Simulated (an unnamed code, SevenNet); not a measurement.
# How well does each level of theory give the equilibrium lattice constant a of cubic ReO3?

Reference value: 3.750 Å (measured, 12 K, not corrected to a static lattice; as tabulated in Božin et al. (2012), arXiv:1206.7116).

| level (code) | value (Å) | difference (%) |
|---|---|---|
| SevenNet-0 (SevenNet) | 3.793 | +1.15 |
| LDA (unnamed code) | 3.723 | -0.72 |
| PBE (unnamed code) | 3.775 | +0.67 |
| r²SCAN+SOC (unnamed code) | 3.746 | -0.11 |
| HSE06 (unnamed code) | 3.727 | -0.61 |

Nearest to the printed reference is r²SCAN+SOC (-0.11 %). HSE06 (-0.61 %), PBE (+0.67 %) and LDA (-0.72 %) follow, too close to each other to rank, given doubts on the reference and the settings, and temperature and zero-point motion. SevenNet-0 (+1.15 %) misses by most. Of these only r²SCAN+SOC lands within 0.5 %.

The reference has no zero-point or thermal correction, while the calculations are for a static lattice, so the differences are not the levels' errors alone. A static lattice is as a rule a little smaller than the measured one.  Density-functional levels without +SOC have no spin–orbit coupling. HSE06: the run has no spin polarisation, so it can have missed a magnetic state. Cutoffs and k meshes differ between the levels. The unnamed code's density-functional and Hartree–Fock values are scalar-relativistic unless marked +SOC, with PAW data made under PBE.

Machine-learned potentials (SevenNet-0) are trained on DFT data, which may include these solids.

Differences are worked out from the printed values.

The unnamed code is a quantum-chemistry and plane-wave program.
